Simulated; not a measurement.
# CH5 (doublet): one geometry, many settings at distance C1–H5 along a hydrogen transfer = 1.459 Å

Aim: run CH5 (doublet) at one geometry under a spread of methods and options, and see what each costs and gives.

Program: an electronic-structure code, Gaussian basis. Level of theory: the settings change from run to run. These are calculated values, not measurements.

6 further runs of the same task are left out: 1 for a mislabelled method, 5 that didn't finish.

## Step 1: The system

The geometry derives from fragments relaxed apart (PBE0/def2-TZVP) and kept rigid, so it is no stationary point. A hydrogen atom is moved between rigid fragments.

6 atoms, charge 0, spin multiplicity 2.

Atoms are counted from 1 here; the program's logs count them from 0.

Bond lengths: C1–H2 1.090 Å, C1–H3 1.090 Å, C1–H4 1.090 Å. Angles: H2–C1–H3 109.5°, H2–C1–H4 109.5°, H3–C1–H4 109.5°.

## Step 2: MP2 on ROHF/cc-pVDZ

in.yaml

```yaml
crystal:
  periodic: [false, false, false]
  atoms:
    - {symbol: C, position_ang: [-0.160875, 0.000000, 0.000000]}
    - {symbol: H, position_ang: [-0.524081, 1.027301, 0.000000]}
    - {symbol: H, position_ang: [-0.524081, -0.513650, 0.889668]}
    - {symbol: H, position_ang: [-0.524081, -0.513650, -0.889669]}
    - {symbol: H, position_ang: [1.298125, 0.000000, 0.000000]}
    - {symbol: H, position_ang: [2.191125, 0.000000, 0.000000]}
basis:
  gaussian: {orbitals: cc-pVDZ}
magnetization: {spin_polarized: false, initial_magnetization: 1}
correlation: {method: mp2, electrons: outside_noble_gas}
```

Started as:

```
> dft run in.yaml --threads 1 --pin off --events-out ev --progress --plain --max-ram 2393MiB
```

The log of the run:

```text
Functional definition: HF
  name "HF"
  cite "Fock, Z. Phys. 61, 126 (1930) doi:10.1007/BF01340294"
  parent pbe
  exchange = exact_x
  correlation = 0
348 factors; integrals over basis functions are off by at most 9.6e-4 eV
mean field evaluation 1: about -1105.2133 eV, gradient 1.5e1 eV
mean field evaluation 2: about -1105.2130 eV, gradient 1.5e1 eV
mean field evaluation 4: about -1106.0396 eV, gradient 1.8e0 eV
mean field evaluation 8: about -1106.0649 eV, gradient 4.8e-2 eV
mean field -1106.06494710 eV, -40.6471370880 hartree, gradient 1.3e-6 eV, S^2 0.750000; 0 other end points of the search recorded, 0 dependent functions left out
mean field evaluation 16: about -1106.1561 eV, gradient 4.5e0 eV
1 core orbitals not correlated: weight in the atoms' cores, before any rotation towards them, 1.000 or more for the frozen orbitals, at most 0.000 for the correlated occupied ones
reference -1106.06494710 eV, -40.6471370880 hartree; 5, 4 occupied and 33, 34 virtual orbitals, 348 factors
second order -4.65982146 eV of doubles, -0.12999445 eV of singles
Total energy: -1110.85476301 eV, -40.8231595761 hartree
```

Run time: 0.12 s. Hardware: 1 thread of Intel Xeon 6975P-C, shared host.

## Step 3: MP2 on ROHF/6-31G*

in.yaml: that of step 2 with these lines changed.

```diff
@@ -10,4 +10,5 @@
 basis:
-  gaussian: {orbitals: cc-pVDZ}
+  gaussian: {orbitals: "6-31G*"}
 magnetization: {spin_polarized: false, initial_magnetization: 1}
 correlation: {method: mp2, electrons: outside_noble_gas}
+accuracy: high
```

Launched as before.

The log of the run:

```text
Functional definition: HF
  name "HF"
  cite "Fock, Z. Phys. 61, 126 (1930) doi:10.1007/BF01340294"
  parent pbe
  exchange = exact_x
  correlation = 0
554 factors; integrals over basis functions are off by at most 2.5e-9 eV
mean field evaluation 1: about -1105.1788 eV, gradient 1.4e1 eV
mean field evaluation 2: about -1105.1775 eV, gradient 1.4e1 eV
mean field evaluation 4: about -1105.8308 eV, gradient 1.8e0 eV
mean field evaluation 8: about -1105.8520 eV, gradient 2.2e-2 eV
mean field -1105.85203355 eV, -40.6393126594 hartree, gradient 1.3e-8 eV, S^2 0.750000; 0 other end points of the search recorded, 0 dependent functions left out
mean field evaluation 16: about -1105.1932 eV, gradient 1.1e1 eV
1 core orbitals not correlated: weight in the atoms' cores, before any rotation towards them, 1.000 or more for the frozen orbitals, at most 0.000 for the correlated occupied ones
reference -1105.85203355 eV, -40.6393126594 hartree; 5, 4 occupied and 19, 20 virtual orbitals, 554 factors
second order -3.84676551 eV of doubles, -0.13446437 eV of singles
Total energy: -1109.83326343 eV, -40.7856201589 hartree
```

It took 0.15 s on 1 thread of Intel Xeon 6975P-C, shared host.

## Step 4: CASSCF(3,3)/STO-3G

in.yaml: that of step 3 with these lines changed.

```diff
@@ -10,5 +10,4 @@
 basis:
-  gaussian: {orbitals: "6-31G*"}
+  gaussian: {orbitals: STO-3G}
 magnetization: {spin_polarized: false, initial_magnetization: 1}
-correlation: {method: mp2, electrons: outside_noble_gas}
-accuracy: high
+correlation: {active_space: {window: {electrons: 3, orbitals: 3}}}
```

The command is unchanged.

The log of the run:

```text
Functional definition: HF
  name "HF"
  cite "Fock, Z. Phys. 61, 126 (1930) doi:10.1007/BF01340294"
  parent pbe
  exchange = exact_x
  correlation = 0
129 factors; integrals over basis functions are off by at most 6.0e-6 eV
mean field evaluation 1: about -1091.9829 eV, gradient 6.2e0 eV
mean field evaluation 2: about -1092.0295 eV, gradient 6.1e0 eV
mean field evaluation 4: about -1092.3367 eV, gradient 9.2e-1 eV
mean field evaluation 8: about -1092.3495 eV, gradient 6.8e-4 eV
mean field -1092.34947824 eV, -40.1431029044 hartree, gradient 9.0e-7 eV, S^2 0.750000; 0 other end points of the search recorded, 0 dependent functions left out
reference -1092.34947824 eV, -40.1431029044 hartree; 6, 5 occupied and 4, 5 virtual orbitals, 129 factors
state -1093.26254581 eV, -40.1766575186 hartree
Total energy: -1093.26254581 eV, -40.1766575186 hartree
```

Wall time 0.06 s (1 thread of Intel Xeon 6975P-C, shared host).

From the report: 9 determinants; active occupations 1.96, 1.00, 0.04.

## Step 5: NEVPT2(1,9)/6-31G

in.yaml: that of step 4 with these lines changed.

```diff
@@ -10,4 +10,5 @@
 basis:
-  gaussian: {orbitals: STO-3G}
+  gaussian: {orbitals: 6-31G, point_charges: [{charge: 1.00, position_ang: [6.403, -0.067, 0.831]}]}
 magnetization: {spin_polarized: false, initial_magnetization: 1}
-correlation: {active_space: {window: {electrons: 3, orbitals: 3}}}
+correlation: {method: sc_nevpt2, electrons: outside_noble_gas, active_space: {window: {electrons: 1, orbitals: 9}}}
+accuracy: high
```

Launched as before.

The log of the run:

```text
Functional definition: HF
  name "HF"
  cite "Fock, Z. Phys. 61, 126 (1930) doi:10.1007/BF01340294"
  parent pbe
  exchange = exact_x
  correlation = 0
465 factors; integrals over basis functions are off by at most 3.7e-9 eV
mean field evaluation 1: about -1105.0621 eV, gradient 1.2e1 eV
mean field evaluation 2: about -1105.0578 eV, gradient 1.2e1 eV
mean field evaluation 4: about -1105.6035 eV, gradient 1.6e0 eV
mean field evaluation 8: about -1105.6228 eV, gradient 6.9e-3 eV
mean field -1105.62282488 eV, -40.6308893963 hartree, gradient 2.1e-8 eV, S^2 0.750000; 0 other end points of the search recorded, 0 dependent functions left out
reference -1105.62282488 eV, -40.6308893963 hartree; 6, 5 occupied and 13, 14 virtual orbitals, 465 factors
state -1105.62282488 eV, -40.6308893963 hartree
state -1105.62282488 eV, -40.6308893963 hartree; corrected -1108.43748721 eV, -40.7343263291 hartree
WARN: 8 active orbitals are nearly empty or full. The corrections depend on them more than the energy does, and are more stable in an active space without them
Total energy: -1108.43748721 eV, -40.7343263291 hartree
```

Run time: 0.24 s. Hardware: 1 thread of Intel Xeon 6975P-C, shared host.

From the report: 9 determinants; active occupations 1.00, 0.00, 0.00, 0.00, 0.00, 0.00, 0.00, 0.00, 0.00. The report marks this result as in doubt.

## Step 6: The runs in one table

 † marks a result that the program doubts.

```tsv
level	correlated	functions	energy (eV)	time
MP2 on ROHF/cc-pVDZ	outside noble gas	39	-1110.8548	0.12 s
MP2 on ROHF/6-31G*	outside noble gas	25	-1109.8333	0.15 s
CASSCF(3,3)/STO-3G		10	-1093.2625	0.06 s
NEVPT2(1,9)/6-31G (beside a point charge) †	outside noble gas	19	-1108.4375	0.24 s
```

## Step 7: Summary of results

```
quantity                                                value
    runs                                                    4
quickest                           CASSCF(3,3)/STO-3G, 0.06 s
 slowest  NEVPT2(1,9)/6-31G (beside a point charge) †, 0.24 s
```

**Reading.** Total energies in different bases, with other cores or another treatment of relativity can't be set against each other. NEVPT2(1,9)/6-31G (beside a point charge) † took 4 times as long as CASSCF(3,3)/STO-3G; the jobs differ in more than the method.
